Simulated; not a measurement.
# SiH₃ (doublet): correlated methods under varied settings at distance H1–H2 along a hydrogen transfer = 1.019 Å

What do other methods and options give for SiH₃ (doublet) at this geometry, and how long do they take?

The runs use an electronic-structure code, Gaussian basis; the settings change from run to run.

6 further runs of the same task are left out: 5 that didn't finish, 1 set aside as unsound or not needed.

## 1. The geometry

The geometry derives from fragments relaxed apart (PBE0/def2-TZVP) and kept rigid, so it is no stationary point. A hydrogen atom is moved between rigid fragments.

4 atoms, charge 0, spin multiplicity 2.

Atoms are counted from 1 here; the program's logs count them from 0.

Bond lengths: Si3–H4 1.532 Å.

## 2. HF/def2-SVP

The input, in.yaml:

```yaml
crystal:
  periodic: [false, false, false]
  atoms:
    - {symbol: H, position_ang: [-2.686865, 0.047936, 0.000000]}
    - {symbol: H, position_ang: [-1.667865, 0.047936, 0.000000]}
    - {symbol: Si, position_ang: [0.137135, 0.047936, 0.000000]}
    - {symbol: H, position_ang: [0.533569, -1.431577, 0.000000]}
basis:
  gaussian: {orbitals: def2-SVP}
magnetization: {spin_polarized: false, initial_magnetization: 1}
hamiltonian: {xc: hf}
output: {forces: true, orbitals: {seedname: orbitals}}
```

The run is started by

```console
dft run in.yaml --threads 1 --pin off --events-out ev --progress --plain --max-ram 2393MiB
```

The log of the run:

```text
Functional definition: HF
  name "HF"
  cite "Fock, Z. Phys. 61, 126 (1930) doi:10.1007/BF01340294"
  parent pbe
  exchange = exact_x
  correlation = 0
324 factors; integrals over basis functions are off by at most 1.8e-3 eV
mean field evaluation 1: about -7901.8283 eV, gradient 7.4e0 eV
mean field evaluation 2: about -7901.8311 eV, gradient 7.4e0 eV
mean field evaluation 4: about -7902.2350 eV, gradient 6.7e-1 eV
mean field evaluation 8: about -7902.2420 eV, gradient 4.6e-3 eV
mean field evaluation 16: about -7902.2137 eV, gradient 2.6e0 eV
mean field evaluation 32: about -7902.2442 eV, gradient 5.9e0 eV
mean field evaluation 64: about -7902.2419 eV, gradient 2.4e-2 eV
mean field -7902.45078447 eV, -290.4097098556 hartree, gradient 7.8e-7 eV, S^2 0.750000; 2 other end points of the search recorded, 0 dependent functions left out
the calculation of the forces begins
reference -7902.45078447 eV, -290.4097098556 hartree; 9, 8 occupied and 24, 25 virtual orbitals, 324 factors
Total energy: -7902.45078447 eV, -290.4097098556 hartree
Atom 0 at    -2.686865     0.047936     0.000000 Å, force     4.361577    -0.254948     0.000000 eV/Å
Atom 1 at    -1.667865     0.047936     0.000000 Å, force    -5.545813     0.199695     0.000000 eV/Å
Atom 2 at     0.137135     0.047936     0.000000 Å, force     1.464792    -0.084899    -0.000000 eV/Å
Atom 3 at     0.533569    -1.431577     0.000000 Å, force    -0.280556     0.140153    -0.000000 eV/Å
Dipole moment:    -0.200547    -0.054448    -0.000000 e Å
```

It took 0.24 s on 1 thread of Arm Neoverse V2, shared host.

## 3. MRCISD+Q(relaxed)(1,3)/6-31G*

Changes to in.yaml since step 2:

```diff
@@ -8,5 +8,6 @@
 basis:
-  gaussian: {orbitals: def2-SVP}
+  gaussian: {orbitals: "6-31G*", point_charges: [{charge: 1.00, position_ang: [4.278, 0.330, -0.126]}]}
 magnetization: {spin_polarized: false, initial_magnetization: 1}
-hamiltonian: {xc: hf}
-output: {forces: true, orbitals: {seedname: orbitals}}
+correlation: {method: fic_mrcisd_q_relaxed, electrons: outside_noble_gas, active_space: {window: {electrons: 1, orbitals: 3}, states: [{multiplicity: 2, weights: [1, 1]}]}}
+accuracy: high
+scf: {lower_state_search: light}
```

Same command.

The log of the run (excerpt; [...] marks lines left out):

```text
Functional definition: HF
  name "HF"
  cite "Fock, Z. Phys. 61, 126 (1930) doi:10.1007/BF01340294"
  parent pbe
[...]
453 factors; integrals over basis functions are off by at most 3.8e-9 eV
[...]
mean field -7904.44149505 eV, -290.4828671204 hartree, gradient 6.8e-8 eV, S^2 0.750000; 4 other end points of the search recorded, 0 dependent functions left out
reference -7904.44149505 eV, -290.4828671204 hartree; 9, 8 occupied and 16, 17 virtual orbitals, 453 factors
state -7904.42286306 eV, -290.4821824071 hartree
state -7904.28793460 eV, -290.4772238779 hartree
contracted CI cycle   1: correlation 0.00000000 eV, 0.0000000000 hartree, residual 1.10e1 eV
contracted CI cycle   2: correlation -2.78549458 eV, -0.1023650379 hartree, residual 2.20e0 eV
contracted CI cycle   3: correlation -2.94289231 eV, -0.1081492976 hartree, residual 8.27e-1 eV
contracted CI cycle   4: correlation -2.96540868 eV, -0.1089767588 hartree, residual 3.49e-1 eV
[...]
contracted CI cycle  11: correlation -3.00056771 eV, -0.1102688297 hartree, residual 4.30e-4 eV
contracted CI cycle  12: correlation -3.00056772 eV, -0.1102688299 hartree, residual 1.87e-4 eV
contracted CI cycle  13: correlation -3.00056772 eV, -0.1102688299 hartree, residual 8.71e-5 eV
contracted CI cycle  14: correlation -3.00056772 eV, -0.1102688299 hartree, residual 3.79e-5 eV
contracted CI cycle  15: correlation -3.00056772 eV, -0.1102688300 hartree, residual 1.54e-5 eV
contracted CI cycle  16: correlation -3.00056772 eV, -0.1102688300 hartree, residual 6.48e-6 eV
contracted CI cycle  17: correlation -3.00056772 eV, -0.1102688300 hartree, residual 2.60e-6 eV
contracted CI cycle  18: correlation -3.00056772 eV, -0.1102688300 hartree, residual 8.73e-7 eV
contracted CI cycle  19: correlation -3.00056772 eV, -0.1102688300 hartree, residual 2.88e-7 eV
state -7904.28793460 eV, -290.4772238779 hartree; corrected -7907.60152527 eV, -290.5989960889 hartree
WARN: 1 active orbitals are nearly empty or full. The corrections depend on them more than the energy does, and are more stable in an active space without them
Total energy: -7907.64422048 eV, -290.6005651088 hartree
```

Wall time 0.54 s (1 thread of Arm Neoverse V2, shared host).

From the report: 3 determinants; active occupations (of the averaged states) 0.50, 0.50, 0.00. The report marks this result as in doubt.

## 4. CCSD on UHF/6-31++G**

The input, in.yaml:

```yaml
crystal:
  periodic: [false, false, false]
  atoms:
    - {symbol: H, position_ang: [-2.686865, 0.047936, 0.000000]}
    - {symbol: H, position_ang: [-1.667865, 0.047936, 0.000000]}
    - {symbol: Si, position_ang: [0.137135, 0.047936, 0.000000]}
    - {symbol: H, position_ang: [0.533569, -1.431577, 0.000000]}
basis:
  gaussian: {orbitals: "6-31++G**", point_charges: [{charge: 1.00, position_ang: [3.732, 0.217, -0.618]}]}
magnetization: {spin_polarized: true, initial_magnetization: 1}
correlation: {method: ccsd, electrons: outside_noble_gas}
```

The command is unchanged.

The log of the run (excerpt; [...] marks lines left out):

```text
Functional definition: HF
  name "HF"
  cite "Fock, Z. Phys. 61, 126 (1930) doi:10.1007/BF01340294"
  parent pbe
[...]
365 factors; integrals over basis functions are off by at most 8.9e-4 eV
[...]
mean field -7905.15547421 eV, -290.5091053705 hartree, gradient 5.8e-6 eV, S^2 0.892999; 11 other end points of the search recorded, 0 dependent functions left out
determinant -7905.15547421 eV, -290.5091053705 hartree, with singles and doubles -7908.45279013 eV, -290.6302794954 hartree
determinant -7904.74958905 eV, -290.4941893657 hartree, with singles and doubles -7908.11627571 eV, -290.6179128186 hartree
determinant -7903.12661494 eV, -290.4345461676 hartree, with singles and doubles -7906.27480461 eV, -290.5502400038 hartree
determinant -7903.12515551 eV, -290.4344925343 hartree, with singles and doubles -7906.32835574 eV, -290.5522079715 hartree
determinant -7902.80925484 eV, -290.4228833987 hartree, with singles and doubles -7906.01573450 eV, -290.5407193531 hartree
determinant -7905.15547421 eV, -290.5091053705 hartree, with singles and doubles -7908.44455442 eV, -290.6299768386 hartree
determinant -7904.74958905 eV, -290.4941893657 hartree, with singles and doubles -7908.12141839 eV, -290.6181018087 hartree
5 core orbitals not correlated: weight in the atoms' cores, before any rotation towards them, 1.000 or more for the frozen orbitals, at most 0.000 for the correlated occupied ones
reference -7905.15547421 eV, -290.5091053705 hartree; 4, 3 occupied and 32, 33 virtual orbitals, 365 factors
second order -2.40586648 eV of doubles, -0.00000000 eV of singles
cycle   1  -3.28907825 eV  change    2.0e-6 eV  update   3.5e-6
Total energy: -7908.44455246 eV, -290.6299767667 hartree
```

Wall time 2.1 s (1 thread of Arm Neoverse V2, shared host).

From the report: ⟨S²⟩ of the determinant 0.893 (pure doublet: 0.75); correlation -3.2891 eV; T1 0.050; largest double amplitude 0.07.

## 5. The runs in one table

 † marks a result that the program doubts.

| level | correlated | functions | energy (eV) | time |
| --- | --- | --- | --- | --- |
| HF/def2-SVP |  | 33 | -7902.4508 | 0.24 s |
| MRCISD+Q(relaxed)(1,3)/6-31G* (mean of several states, beside a point charge) † | outside noble gas | 25 | -7907.6442 | 0.54 s |
| CCSD on UHF/6-31++G** (beside a point charge) | outside noble gas | 41 | -7908.4446 | 2.1 s |

## 6. What came out

| quantity | value |
| --- | --- |
| runs | 3 |
| quickest | HF/def2-SVP, 0.24 s |
| slowest | CCSD on UHF/6-31++G** (beside a point charge), 2.1 s |

In words: Total energies in different bases, with other cores or another treatment of relativity can't be set against each other. CCSD on UHF/6-31++G** (beside a point charge) took 9 times as long as HF/def2-SVP; the jobs differ in more than the method.
